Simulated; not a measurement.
SnSe:
```
SnSe
1.0
    8.18425     0.00000     0.00000
    0.00000     4.12618     0.00000
    0.00000     0.00000     6.09431
Sn Se
4 4
Direct
  0.60402   0.25000   0.68654
  0.10402   0.25000   0.81346
  0.39598   0.75000   0.31346
  0.89598   0.75000   0.18654
  0.66383   0.25000   0.13323
  0.16383   0.25000   0.36677
  0.33617   0.75000   0.86677
  0.83617   0.75000   0.63323
```

Relaxed with PBEsol. Special points in fractions of this cell's reciprocal vectors: Γ (0.000, 0.000, 0.000); X (0.500, 0.000, 0.000); S (0.500, 0.500, 0.000); Y (0.000, 0.500, 0.000); Z (0.000, 0.000, 0.500); U (0.500, 0.000, 0.500); R (0.500, 0.500, 0.500); T (0.000, 0.500, 0.500).

List the band energies nearest the Fermi level at these points for PBEsol (plane waves, PAW).

In eV from the Fermi level; about four levels below and three above (degenerate sets whole), none deeper than 8.9 eV; points with the same levels are listed once.

```
k                    below                above
-  -----------------------  -------------------
Γ  -1.79 -1.19 -0.84 -0.10       1.03 1.09 1.42
X  -1.71 -1.71 -0.65 -0.65  2.04 2.04 2.19 2.19
S  -1.89 -1.89 -1.89 -1.89  2.04 2.04 2.04 2.04
Y  -2.32 -2.32 -0.93 -0.93  0.61 0.61 2.83 2.83
Z  -1.34 -1.34 -0.31 -0.31  0.77 0.77 1.16 1.16
U  -1.45 -1.45 -1.31 -1.31  1.33 1.33 2.31 2.31
R  -1.49 -1.49 -1.49 -1.49  1.30 1.30 1.30 1.30
T  -0.34 -0.34 -0.18 -0.18  1.09 1.09 1.89 1.89
```

Space group Pnma. Symmetry was held in the PBEsol relaxation. The volume moved by 32 % from the start of the relaxation. The measured gap is 0.91 eV (compiled measured gap; kind and temperature not stated; temperature not stated; as given in Manish Kothakonda, Aaron D. Kaplan, Eric B. Isaacs et al., ACS Materials Au (2022), arXiv:2208.02841), which this level misses. The Fermi level of a semimetal is unsure by some 0.05 eV on such meshes. Spin–orbit coupling is left out wherever it is not named.

Potentials: the later of the program's two PAW sets.
